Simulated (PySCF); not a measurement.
# H2CO (formaldehyde) at PBE0/STO-3G

Aim: the vertical ionisation energy of H2CO (formaldehyde) at PBE0/STO-3G, from 2 runs. 

The calculation is run with PySCF 2.14.0.

6 further runs of the same task are left out: 6 set aside as unsound or not needed.

**What was measured.**

NIST CCCBDB quotes, for the gas: vertical ionisation energy 10.88 eV.

How close the calculation comes is told below.

### 1 The structure to begin with

H2CO has 4 atoms, charge 0, and is taken as a singlet. As SMILES, `C=O`. The coordinates come from a PBE0-D4/def2-TZVP relaxation.

Bond lengths: C1–O2 1.195 Å, C1–H3 1.109 Å, C1–H4 1.109 Å. Angles: O2–C1–H3 122.0°, O2–C1–H4 122.0°, H3–C1–H4 116.0°.

### 2 A single-point energy at PBE0/STO-3G

Input file run.py:

```python
from pyscf import gto, dft

mol = gto.M(
    atom='C -0.002800 -0.002200 -0.003300; O 0.692000 0.544400 0.801300; H -0.544800 0.559700 -0.790500; H -0.144300 -1.101900 -0.007500',
    basis='sto-3g',
    charge=0,
    verbose=3,
    max_memory=1860,
    spin=0,
)

mf = dft.RKS(mol, xc='pbe0')
mf.conv_tol = 1e-10
mf.grids.level = 5
mf.kernel()
if not mf.converged:
    mf = mf.newton().run(mf.mo_coeff, mf.mo_occ)

e_final = mf.e_tot
print('E = %.10f Eh' % e_final)
```

Command:

```console
$ OMP_NUM_THREADS=1 python run.py
```

Standard output:

```text
converged SCF energy = -112.84237051542
E = -112.8423705154 Eh
```

Run time: 1.3 s. Hardware: 1 thread of Arm Neoverse V2, shared host; peak memory 0.17 GiB.

### 3 The doublet cation

Input file run.py:

```python
from pyscf import gto, dft

system = gto.M(
    atom=[
    ('C', (-0.002800, -0.002200, -0.003300)),
    ('O', (0.692000, 0.544400, 0.801300)),
    ('H', (-0.544800, 0.559700, -0.790500)),
    ('H', (-0.144300, -1.101900, -0.007500)),
],
    basis='sto-3g',
    charge=1,
    spin=1,
    verbose=3,
    max_memory=1860,
)

calc0 = dft.UKS(system)
calc0.xc = 'pbe0'
calc0.grids.level = 5
calc0.conv_tol = 1e-10
calc0.kernel()
if not calc0.converged:
    calc0 = calc0.newton().run(calc0.mo_coeff, calc0.mo_occ)

e_tot = calc0.e_tot
print(f'total energy: {e_tot:.8f} hartree')
```

Command:

```console
$ OMP_NUM_THREADS=1 python run.py
```

Standard output:

```text
converged SCF energy = -112.515253305373  <S^2> = 0.76116047  2S+1 = 2.0111295
total energy: -112.51525331 hartree
```

Run time: 2.1 s. Hardware: 1 thread of Arm Neoverse V2, shared host; peak memory 0.17 GiB.

### 4 What came out

At PBE0/STO-3G:

```
                                          quantity          value
                        singlet H2CO: total energy  -112.84237 Eh
                       singlet H2CO: dipole moment         1.31 D
                         singlet H2CO: HOMO energy       -4.80 eV
                         singlet H2CO: LUMO energy        2.27 eV
                       singlet H2CO: HOMO–LUMO gap        7.06 eV
                      doublet cation: total energy  -112.51525 Eh
doublet cation: HOMO energy (highest over α and β)      -18.95 eV
 doublet cation: LUMO energy (lowest over α and β)      -12.88 eV
                              doublet cation: ⟨S²⟩          0.761
vertical ionisation energy (to the doublet cation)       8.901 eV
```

In words: The vertical ionisation energy comes to 8.90 eV (205 kcal/mol). −ε(HOMO) before ionisation, 4.80 eV, is 4.10 eV below this ionisation energy. The measured vertical value is 10.88 eV (NIST CCCBDB): this level is 1.98 eV (18 %) too low. In a minimal basis such a difference can be off by several eV, whatever the method. Mulliken charges (singlet H2CO) run from -0.16 on O2 to +0.07 on H3; they depend strongly on the basis.
